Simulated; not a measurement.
CuI (zinc blende, F-43m), DFT-LDA with PAW potentials, all energies at zero smearing, with the estimated change up to a 700 eV cutoff added, with one set of potentials and settings (totals compare only within such a set). Cell of 2 atoms (1 Cu, 1 I): -13911.890 eV.

| element | reference phase | E (eV/atom) |
|---|---|---|
| Cu | Fm-3m, 1 atoms in the cell | -6555.7252 |
| I | Cmce, 4 atoms in the cell | -7355.9427 |

Formation energy per atom, worked out: (-13911.890 − 1×(-6555.7252) − 1×(-7355.9427))/2 = -0.111 eV/atom (-11 kJ per mol of atoms), at 0 K, without zero-point energy or fitted corrections.

Measured, for comparison: ΔH_f (eV/atom) -0.35 [room temperature; 298 K; as given in Amanda Wang, Ryan Kingsbury, Matthew McDermott et al., Scientific Reports (2021), doi:10.1038/s41598-021-94550-5] against -0.11. The calculation is for a static lattice.

The cell was relaxed with LDA under the symmetry of its start. No spin polarisation was allowed. The references are the lowest solids computed at this level, not always the standard phases. Spin–orbit coupling is left out wherever it is not named.

Potentials: the earlier of the program's two PAW sets. The files were generated under PBE; for other functionals the program regenerates the frozen cores, and for LDA and PBEsol the local potential too.
